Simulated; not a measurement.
# C₅H₁₂S: one molecule under many settings, part 2 of 2

Gaussian basis; the settings change from run to run. Earlier steps stand in the parts before.

**8. B3LYP/aug-cc-pVDZ**

Options: multiplicity 3, finite nuclei, D4 dispersion, the search for lower states set to light.

in.yaml

```yaml
crystal:
  periodic: [false, false, false]
  atoms:
    - {symbol: C, position_ang: [1.060728, -0.146841, 2.672635]}
    - {symbol: C, position_ang: [0.560256, 0.237242, 1.292771]}
    - {symbol: S, position_ang: [-0.107333, -1.234602, 0.485251]}
    - {symbol: C, position_ang: [-0.618629, -0.610357, -1.145338]}
    - {symbol: C, position_ang: [0.553095, -0.136250, -1.987871]}
    - {symbol: C, position_ang: [-1.722628, 0.429403, -1.058846]}
    - {symbol: H, position_ang: [1.466699, 0.728218, 3.185326]}
    - {symbol: H, position_ang: [0.253269, -0.554658, 3.284521]}
    - {symbol: H, position_ang: [1.848609, -0.900348, 2.609335]}
    - {symbol: H, position_ang: [-0.218551, 0.999087, 1.372546]}
    - {symbol: H, position_ang: [1.378372, 0.645703, 0.695134]}
    - {symbol: H, position_ang: [-1.029923, -1.518036, -1.600463]}
    - {symbol: H, position_ang: [0.216613, 0.112713, -2.998908]}
    - {symbol: H, position_ang: [1.324654, -0.903982, -2.058293]}
    - {symbol: H, position_ang: [1.005152, 0.764521, -1.565392]}
    - {symbol: H, position_ang: [-1.359468, 1.354275, -0.603960]}
    - {symbol: H, position_ang: [-2.562927, 0.064980, -0.466462]}
    - {symbol: H, position_ang: [-2.085689, 0.680431, -2.060084]}
basis:
  gaussian: {orbitals: aug-cc-pVDZ, nuclear_model: gaussian}
magnetization: {spin_polarized: true, initial_magnetization: 2}
hamiltonian: {xc: {name: B3LYP}, dispersion: d4}
scf: {lower_state_search: light}
output: {forces: true}
```

Run with:

```
$ dft run in.yaml --threads 2 --pin off --events-out ev --progress --plain --max-ram 32768MiB --backend cpu
```

Standard output, shortened:

```text
Functional definition: B3LYP
  name "B3LYP"
  cite "Stephens, Devlin, Chabalowski & Frisch, J. Phys. Chem. 98, 11623 (1994) doi:10.1021/j100096a001"
  cite "Becke, Phys. Rev. A 38, 3098 (1988) doi:10.1103/PhysRevA.38.3098"
  cite "Lee, Yang & Parr, Phys. Rev. B 37, 785 (1988) doi:10.1103/PhysRevB.37.785"
  cite "Vosko, Wilk & Nusair, Can. J. Phys. 58, 1200 (1980) doi:10.1139/p80-159"
[...]
2476 factors; integrals over basis functions are off by at most 6.5e-4 eV
[...]
mean field -16212.78938393 eV, -595.8090204362 hartree, gradient 1.7e-6 eV, S^2 2.003845; 10 other end points of the search recorded, 0 dependent functions left out
[...]
reference -16212.78972241 eV, -595.8090328749 hartree; 30, 28 occupied and 220, 222 virtual orbitals, 2476 factors
Total energy: -16213.43738562 eV, -595.8328340589 hartree
[...]
Atom 8 at     1.848609    -0.900348     2.609335 Å, force     0.186294    -0.181730    -0.015769 eV/Å
Atom 9 at    -0.218551     0.999087     1.372546 Å, force    -0.390293     0.466007    -0.116773 eV/Å
Atom 10 at     1.378372     0.645703     0.695134 Å, force     0.335055     0.323377    -0.419372 eV/Å
Atom 11 at    -1.029923    -1.518036    -1.600463 Å, force    -0.003240    -0.176138     0.088661 eV/Å
Atom 12 at     0.216613     0.112713    -2.998908 Å, force    -0.131422    -0.041370    -0.212736 eV/Å
Atom 13 at     1.324654    -0.903982    -2.058293 Å, force     0.196941    -0.167895    -0.097273 eV/Å
Atom 14 at     1.005152     0.764521    -1.565392 Å, force     0.069467     0.166820     0.064346 eV/Å
Atom 15 at    -1.359468     1.354275    -0.603960 Å, force     0.063189     0.170507     0.066085 eV/Å
Atom 16 at    -2.562927     0.064980    -0.466462 Å, force    -0.252641    -0.053241     0.085960 eV/Å
Atom 17 at    -2.085689     0.680431    -2.060084 Å, force    -0.077777    -0.051750    -0.235804 eV/Å
Dipole moment:    -0.191286    -0.161167    -0.386202 e Å
```

It took 76 s on 2 threads of AMD EPYC 7R13, shared host; peak memory 1.5 GiB.

Largest force 3.053 eV/Å, dipole 2.21 D, ⟨S²⟩ 2.004.

**9. SVWN5/aug-pcseg-2**

in.yaml, as its differences from that of step 8:

```diff
@@ -22,6 +22,4 @@
 basis:
-  gaussian: {orbitals: aug-cc-pVDZ, nuclear_model: gaussian}
-magnetization: {spin_polarized: true, initial_magnetization: 2}
-hamiltonian: {xc: {name: B3LYP}, dispersion: d4}
-scf: {lower_state_search: light}
+  gaussian: {orbitals: aug-pcseg-2}
+hamiltonian: {xc: {name: SVWN5}}
 output: {forces: true}
```

Run with:

```
$ dft run in.yaml --threads 2 --pin off --events-out ev --progress --plain --max-ram 32768MiB --backend cuda --devices 0, --max-vram 18GiB
```

Standard output, shortened:

```text
Functional definition: SVWN5
  name "SVWN5"
  cite "Dirac, Proc. Camb. Phil. Soc. 26, 376 (1930) doi:10.1017/S0305004100016108"
  cite "Slater, Phys. Rev. 81, 385 (1951) doi:10.1103/PhysRev.81.385"
  cite "Vosko, Wilk & Nusair, Can. J. Phys. 58, 1200 (1980) doi:10.1139/p80-159"
[...]
2082 factors; their error is unknown
[...]
mean field -16130.94813632 eV, -592.8014100603 hartree, gradient 1.5e-5 eV, S^2 0.000000; 0 other end points of the search recorded, 0 dependent functions left out
[...]
reference -16130.94821422 eV, -592.8014129233 hartree; 29, 29 occupied and 527, 527 virtual orbitals, 2082 factors
Total energy: -16130.94821422 eV, -592.8014129233 hartree
Atom 0 at     1.060728    -0.146841     2.672635 Å, force    -0.201411     0.139529    -0.548235 eV/Å
Atom 1 at     0.560256     0.237242     1.292771 Å, force     0.028443    -0.445085     0.299502 eV/Å
[...]
Atom 8 at     1.848609    -0.900348     2.609335 Å, force     0.204411    -0.208918    -0.026343 eV/Å
Atom 9 at    -0.218551     0.999087     1.372546 Å, force    -0.261634     0.222697    -0.003016 eV/Å
Atom 10 at     1.378372     0.645703     0.695134 Å, force     0.244971     0.110610    -0.218966 eV/Å
Atom 11 at    -1.029923    -1.518036    -1.600463 Å, force    -0.109002    -0.270672    -0.100871 eV/Å
Atom 12 at     0.216613     0.112713    -2.998908 Å, force    -0.098870     0.078658    -0.258257 eV/Å
Atom 13 at     1.324654    -0.903982    -2.058293 Å, force     0.209399    -0.213265    -0.008243 eV/Å
Atom 14 at     1.005152     0.764521    -1.565392 Å, force     0.115607     0.262223     0.158793 eV/Å
Atom 15 at    -1.359468     1.354275    -0.603960 Å, force     0.139689     0.256427     0.148115 eV/Å
Atom 16 at    -2.562927     0.064980    -0.466462 Å, force    -0.223073    -0.105990     0.169603 eV/Å
Atom 17 at    -2.085689     0.680431    -2.060084 Å, force    -0.078678     0.072050    -0.266418 eV/Å
Dipole moment:     0.018686     0.312957    -0.134979 e Å
```

Run time: 7.5 s. Hardware: 1 × H100 (card shared with other runs) with 2 threads of AMD EPYC 7R13, shared host; peak host memory 1.1 GiB.

Largest force 0.615 eV/Å, dipole 1.64 D.

**10. PBE/cc-pVTZ-DK**

This run has charge -1, multiplicity 2, D3(BJ) with three-body dispersion.

in.yaml, as its differences from that of step 9:

```diff
@@ -22,4 +22,6 @@
 basis:
-  gaussian: {orbitals: aug-pcseg-2}
-hamiltonian: {xc: {name: SVWN5}}
+  gaussian: {orbitals: cc-pVTZ-DK}
+total_charge: -1
+magnetization: {spin_polarized: true, initial_magnetization: 1}
+hamiltonian: {xc: {name: PBE}, dispersion: d3bjatm}
 output: {forces: true}
```

The command is unchanged.

Standard output, shortened:

```text
Functional definition: PBE
  name "PBE"
  cite "Perdew, Burke & Ernzerhof, Phys. Rev. Lett. 77, 3865 (1996) doi:10.1103/PhysRevLett.77.3865"
  parent pbe
[...]
1815 factors; their error is unknown
[...]
mean field -16236.26759487 eV, -596.6718287741 hartree, gradient 1.3e-5 eV, S^2 0.750691; 8 other end points of the search recorded, 0 dependent functions left out
[...]
reference -16236.26765223 eV, -596.6718308818 hartree; 30, 29 occupied and 322, 323 virtual orbitals, 1815 factors
Total energy: -16236.70282828 eV, -596.6878233069 hartree
Relativity: scalar
Atom 0 at     1.060728    -0.146841     2.672635 Å, force    -0.023633    -0.079927    -0.009691 eV/Å
Atom 1 at     0.560256     0.237242     1.292771 Å, force     0.100566     0.090681     0.201242 eV/Å
Atom 2 at    -0.107333    -1.234602     0.485251 Å, force    -0.157203    -1.371706     0.416075 eV/Å
[...]
Atom 8 at     1.848609    -0.900348     2.609335 Å, force     0.272678    -0.263590    -0.055209 eV/Å
Atom 9 at    -0.218551     0.999087     1.372546 Å, force    -0.313842     0.438628     0.075528 eV/Å
Atom 10 at     1.378372     0.645703     0.695134 Å, force     0.417035     0.286936    -0.232835 eV/Å
Atom 11 at    -1.029923    -1.518036    -1.600463 Å, force    -0.125104    -0.216689    -0.172624 eV/Å
Atom 12 at     0.216613     0.112713    -2.998908 Å, force    -0.251131     0.177621    -0.672747 eV/Å
Atom 13 at     1.324654    -0.903982    -2.058293 Å, force     0.246382    -0.190432     0.002271 eV/Å
Atom 14 at     1.005152     0.764521    -1.565392 Å, force     0.153160     0.258702     0.098847 eV/Å
Atom 15 at    -1.359468     1.354275    -0.603960 Å, force     0.073433     0.279182     0.127735 eV/Å
Atom 16 at    -2.562927     0.064980    -0.466462 Å, force    -0.229425    -0.071009     0.197812 eV/Å
Atom 17 at    -2.085689     0.680431    -2.060084 Å, force    -0.218775     0.169011    -0.684875 eV/Å
Dipole moment:    -0.093798    -0.286748    -0.059622 e Å
```

It took 12 s on 1 × H100 (card shared with other runs) with 2 threads of AMD EPYC 7R13, shared host; peak host memory 0.94 GiB.

Largest force 1.442 eV/Å, ⟨S²⟩ 0.751.

**11. All runs side by side**

| level | charge | multiplicity | geometry | functions | energy (eV) | time |
| --- | --- | --- | --- | --- | --- | --- |
| wB97M-V/6-31G* | 0 | 1 | relaxed | 118 | -16212.059 | 9 s |
| revPBE0/cc-pVTZ | 0 | 3 | shaken | 352 | -16209.692 | 11 s |
| PBE0-DH/def2-mTZVPP | 0 | 1 | shaken | 182 | -16199.098 | 17 s |
| PBE0/ANO-RCC-VTZP | 0 | 1 | relaxed | 352 | -16240.657 | 8 s |
| wB97/cc-pVTZ-DK | 1 | 2 | shaken, point charge | 352 | -16222.630 | 28 s |
| HSE06/cc-pVDZ | 0 | 1 | scaled | 148 | -16204.839 | 5.5 s |
| B3LYP/aug-cc-pVDZ | 0 | 3 | relaxed | 250 | -16213.437 | 76 s |
| SVWN5/aug-pcseg-2 | 0 | 1 | relaxed | 556 | -16130.948 | 7.5 s |
| PBE/cc-pVTZ-DK | -1 | 2 | relaxed | 352 | -16236.703 | 12 s |

**12. Summary of results**

This closing draws on all 2 parts.

| quantity | value |
| --- | --- |
| runs | 9 |
| quickest | HSE06/cc-pVDZ, 5.5 s |
| slowest | B3LYP/aug-cc-pVDZ, 76 s |
| spread of total energies, same state and geometry | 109.7 eV |

**Reading.** Run time spans a factor of 14, from HSE06/cc-pVDZ to B3LYP/aug-cc-pVDZ. The jobs differ in tasks and options as well as level. Total energies at one charge and spin differ by 110 eV between levels, so only differences within one level mean anything. Some of these runs are scalar-relativistic and others not, which shifts the totals of all-electron atoms past neon by eV; core potentials, where a basis has them, take the core out of the total altogether. At the PBE0-D4/def2-TZVP geometry and in the same state, runs without warnings or point charges leave forces up to 0.61 eV/Å (SVWN5/aug-pcseg-2), against 18.1 eV/Å where the atoms were moved.
